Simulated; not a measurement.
**AlNa− (doublet): RPA-PBE over vertical spin and charge gaps, aug-cc-pVDZ**

How well do these functionals follow the top wave-function level for AlNa− (doublet) over vertical spin and charge gaps?

Computed with an electronic-structure code, Gaussian basis. Level: aug-cc-pVDZ, all electrons in the functionals, frozen cores in the correlation of double hybrids and RPA.

To be run: RPA-PBE, at charge -1, doublet; charge -1, quartet; charge 0, singlet; charge 0, triplet.

26 further runs of the same task are left out: 10 for a known fault of the program, 7 that didn't finish, 9 set aside as unsound or not needed.

### 1 The system

The geometry is a PBE0/def2-TZVPD stationary point (not a proven minimum).

2 atoms, charge -1, spin multiplicity 2.

Atoms are counted from 1 here; the program's logs count them from 0.

No contacts short enough for the rule that draws bonds.

No dispersion term is added.

The geometry shown and the zero of energy belong to the point charge -1, doublet. The yardstick, FCI, and other wave-function levels (R restricted, U unrestricted, valence and pair active spaces) come from earlier runs.

### 2 RPA-PBE, charge -1, doublet

in.yaml

```yaml
crystal:
  periodic: [false, false, false]
  atoms:
    - {symbol: Al, position_ang: [0.000000, 0.000000, 0.000000]}
    - {symbol: Na, position_ang: [0.000000, 0.000000, 3.173300]}
basis:
  gaussian: {orbitals: aug-cc-pVDZ}
total_charge: -1
magnetization: {spin_polarized: true, initial_magnetization: 1}
hamiltonian: {xc: {name: PBE}}
correlation: {method: rpa, electrons: outside_noble_gas}
```

On the command line:

```bash
$ dft run in.yaml --threads 1 --pin off --events-out ev --progress --plain --max-ram 2393MiB
```

Output:

```text
Functional definition: PBE
  name "PBE"
  cite "Perdew, Burke & Ernzerhof, Phys. Rev. Lett. 77, 3865 (1996) doi:10.1103/PhysRevLett.77.3865"
  parent pbe
  parameter kappa = 0.804
  parameter beta = 0.06672455060314922
  exchange = pbe_x(kappa = kappa, mu = beta*pi^2/3)
  correlation = pbe_c(beta = beta)
526 factors; integrals over basis functions are off by at most 3.7e-4 eV
mean field evaluation 1: about -11001.8051 eV, gradient 1.1e1 eV
mean field evaluation 2: about -11001.7940 eV, gradient 1.1e1 eV
mean field evaluation 4: about -11003.1510 eV, gradient 8.5e0 eV
mean field evaluation 8: about -11005.4596 eV, gradient 3.7e-1 eV
mean field evaluation 16: about -11005.4591 eV, gradient 1.8e-3 eV
mean field evaluation 32: about -11005.4589 eV, gradient 5.2e-2 eV
mean field evaluation 64: about -11004.9615 eV, gradient 1.1e-6 eV
mean field evaluation 96: about -11004.9221 eV, gradient 4.7e-6 eV
mean field evaluation 128: about -11005.2206 eV, gradient 6.6e-1 eV
mean field evaluation 160: about -11004.8289 eV, gradient 2.2e0 eV
mean field evaluation 192: about -11004.3937 eV, gradient 2.0e0 eV
mean field evaluation 224: about -11005.2171 eV, gradient 6.1e-1 eV
mean field -11005.45910062 eV, -404.4431621796 hartree, gradient 4.5e-6 eV, S^2 0.989482; 11 other end points of the search recorded, 0 dependent functions left out
10 core orbitals not correlated: weight in the atoms' cores, before any rotation towards them, 1.000 or more for the frozen orbitals, at most 0.000 for the correlated occupied ones
reference -10986.05728159 eV, -403.7301584814 hartree; 3, 2 occupied and 41, 42 virtual orbitals, 526 factors
Total energy: -10990.08756847 eV, -403.8782687925 hartree
```

It took 26 s on 1 thread of Arm Neoverse V1, shared host.

From the report: ⟨S²⟩ of the determinant 0.989 (pure doublet: 0.75).

### 3 RPA-PBE, charge -1, quartet

in.yaml, as its differences from that of step 2:

```diff
@@ -8,3 +8,3 @@
 total_charge: -1
-magnetization: {spin_polarized: true, initial_magnetization: 1}
+magnetization: {spin_polarized: true, initial_magnetization: 3}
 hamiltonian: {xc: {name: PBE}}
```

Same command.

Output:

```text
Functional definition: PBE
  name "PBE"
  cite "Perdew, Burke & Ernzerhof, Phys. Rev. Lett. 77, 3865 (1996) doi:10.1103/PhysRevLett.77.3865"
  parent pbe
  parameter kappa = 0.804
  parameter beta = 0.06672455060314922
  exchange = pbe_x(kappa = kappa, mu = beta*pi^2/3)
  correlation = pbe_c(beta = beta)
526 factors; integrals over basis functions are off by at most 3.7e-4 eV
mean field evaluation 1: about -11004.0683 eV, gradient 6.9e0 eV
mean field evaluation 2: about -11004.0678 eV, gradient 6.9e0 eV
mean field evaluation 4: about -11004.9830 eV, gradient 2.4e0 eV
mean field evaluation 8: about -11005.1569 eV, gradient 2.8e-1 eV
mean field evaluation 16: about -11005.1590 eV, gradient 4.3e-5 eV
mean field evaluation 32: about -11005.0269 eV, gradient 1.9e-3 eV
mean field evaluation 64: about -11005.0454 eV, gradient 3.1e-1 eV
mean field evaluation 96: about -11005.1557 eV, gradient 9.2e-2 eV
mean field evaluation 128: about -11005.1570 eV, gradient 9.4e-2 eV
mean field evaluation 160: about -11005.0343 eV, gradient 7.6e-1 eV
mean field evaluation 192: about -11004.6742 eV, gradient 1.1e0 eV
mean field -11005.15897205 eV, -404.4321326581 hartree, gradient 1.4e-6 eV, S^2 3.751614; 11 other end points of the search recorded, 0 dependent functions left out
10 core orbitals not correlated: weight in the atoms' cores, before any rotation towards them, 1.000 or more for the frozen orbitals, at most 0.000 for the correlated occupied ones
reference -10986.01172426 eV, -403.7284842805 hartree; 4, 1 occupied and 40, 43 virtual orbitals, 526 factors
Total energy: -10989.82365400 eV, -403.8685701143 hartree
```

Wall time 20 s (1 thread of Arm Neoverse V1, shared host).

From the report: ⟨S²⟩ of the determinant 3.752 (pure quartet: 3.75).

From charge -1, doublet: +25.5 kJ/mol.

### 4 RPA-PBE, charge 0, singlet

in.yaml, as its differences from that of step 3:

```diff
@@ -7,4 +7,3 @@
   gaussian: {orbitals: aug-cc-pVDZ}
-total_charge: -1
-magnetization: {spin_polarized: true, initial_magnetization: 3}
+magnetization: {spin_polarized: true, initial_magnetization: 0}
 hamiltonian: {xc: {name: PBE}}
```

The command is unchanged.

Output:

```text
Functional definition: PBE
  name "PBE"
  cite "Perdew, Burke & Ernzerhof, Phys. Rev. Lett. 77, 3865 (1996) doi:10.1103/PhysRevLett.77.3865"
  parent pbe
  parameter kappa = 0.804
  parameter beta = 0.06672455060314922
  exchange = pbe_x(kappa = kappa, mu = beta*pi^2/3)
  correlation = pbe_c(beta = beta)
526 factors; integrals over basis functions are off by at most 3.7e-4 eV
mean field evaluation 1: about -11003.8743 eV, gradient 5.5e0 eV
mean field evaluation 2: about -11003.8735 eV, gradient 5.5e0 eV
mean field evaluation 4: about -11004.5417 eV, gradient 1.7e0 eV
mean field evaluation 8: about -11004.6438 eV, gradient 2.9e-2 eV
mean field evaluation 16: about -11004.6438 eV, gradient 4.2e-6 eV
mean field evaluation 32: about -11004.6937 eV, gradient 1.6e-6 eV
mean field evaluation 64: about -11003.1937 eV, gradient 1.2e-1 eV
mean field evaluation 96: about -11004.0001 eV, gradient 2.8e0 eV
mean field evaluation 128: about -11004.6919 eV, gradient 2.4e-1 eV
mean field evaluation 160: about -11002.1986 eV, gradient 1.8e0 eV
mean field -11004.69366741 eV, -404.4150330279 hartree, gradient 1.6e-6 eV, S^2 0.453241; 17 other end points of the search recorded, 0 dependent functions left out
10 core orbitals not correlated: weight in the atoms' cores, before any rotation towards them, 1.000 or more for the frozen orbitals, at most 0.000 for the correlated occupied ones
reference -10985.76759960 eV, -403.7195128646 hartree; 2, 2 occupied and 42, 42 virtual orbitals, 526 factors
Total energy: -10989.18895922 eV, -403.8452455115 hartree
```

Wall time 20 s (1 thread of Arm Neoverse V1, shared host).

From the report: ⟨S²⟩ of the determinant 0.453 (pure singlet: 0.00).

From charge -1, doublet: +86.7 kJ/mol.

### 5 RPA-PBE, charge 0, triplet

in.yaml, as its differences from that of step 4:

```diff
@@ -7,3 +7,3 @@
   gaussian: {orbitals: aug-cc-pVDZ}
-magnetization: {spin_polarized: true, initial_magnetization: 0}
+magnetization: {spin_polarized: true, initial_magnetization: 2}
 hamiltonian: {xc: {name: PBE}}
```

Same command.

Output:

```text
Functional definition: PBE
  name "PBE"
  cite "Perdew, Burke & Ernzerhof, Phys. Rev. Lett. 77, 3865 (1996) doi:10.1103/PhysRevLett.77.3865"
  parent pbe
  parameter kappa = 0.804
  parameter beta = 0.06672455060314922
  exchange = pbe_x(kappa = kappa, mu = beta*pi^2/3)
  correlation = pbe_c(beta = beta)
526 factors; integrals over basis functions are off by at most 3.7e-4 eV
mean field evaluation 1: about -11003.4080 eV, gradient 6.5e0 eV
mean field evaluation 2: about -11003.4069 eV, gradient 6.5e0 eV
mean field evaluation 4: about -11004.4187 eV, gradient 1.3e0 eV
mean field evaluation 8: about -11004.4582 eV, gradient 1.7e-2 eV
mean field evaluation 16: about -11004.4582 eV, gradient 4.9e-6 eV
mean field evaluation 32: about -11003.3130 eV, gradient 3.3e0 eV
mean field evaluation 64: about -11004.1238 eV, gradient 1.0e0 eV
mean field evaluation 96: about -11003.5951 eV, gradient 3.4e-1 eV
mean field evaluation 128: about -11002.3147 eV, gradient 2.0e0 eV
mean field -11004.45821216 eV, -404.4063802071 hartree, gradient 4.7e-6 eV, S^2 2.003737; 13 other end points of the search recorded, 0 dependent functions left out
10 core orbitals not correlated: weight in the atoms' cores, before any rotation towards them, 1.000 or more for the frozen orbitals, at most 0.000 for the correlated occupied ones
reference -10985.90920728 eV, -403.7247168509 hartree; 3, 1 occupied and 41, 43 virtual orbitals, 526 factors
Total energy: -10989.00204657 eV, -403.8383765983 hartree
```

Run time: 14 s. Hardware: 1 thread of Arm Neoverse V1, shared host.

From the report: ⟨S²⟩ of the determinant 2.004 (pure triplet: 2.00).

From charge -1, doublet: +104.7 kJ/mol.

### 6 The comparison

The yardstick is full CI for this spin, exact in this basis with these frozen cores. It comes from earlier runs at the same points. Energies in kJ/mol, counted from charge -1, doublet; blanks weren't run or aren't comparable.

| level | doublet to quartet | removing an electron (singlet) | removing an electron (triplet) |
| --- | --- | --- | --- |
| FCI |  | 66.9 | 88.1 |
| RPA-PBE | 25.5 | 86.7 | 104.7 |

Largest miss and mean time a point (FCI took 60 s a point; shared hosts):

| level | largest miss (kJ/mol) | where | time a point |
| --- | --- | --- | --- |
| RPA-PBE | +19.8 | removing an electron (singlet) | 20 s |

### 7 Results

```
                           quantity                                          value
removing an electron (singlet), FCI                                    66.9 kJ/mol
removing an electron (triplet), FCI                                    88.1 kJ/mol
              largest miss, RPA-PBE  +19.8 kJ/mol (removing an electron (singlet))
```

What this shows: Misses are known at 2 of 3 points at best, and only functionals with that many are ranked. RPA-PBE strays by up to 19.8 kJ/mol, at removing an electron (singlet). RPA-PBE clearly breaks the spin symmetry at some points (⟨S²⟩ up to 0.45 above the pure value), so energy there is bought with a mixed spin. Functionals and the yardstick converge differently with the basis, so part of each miss in aug-cc-pVDZ is the basis.
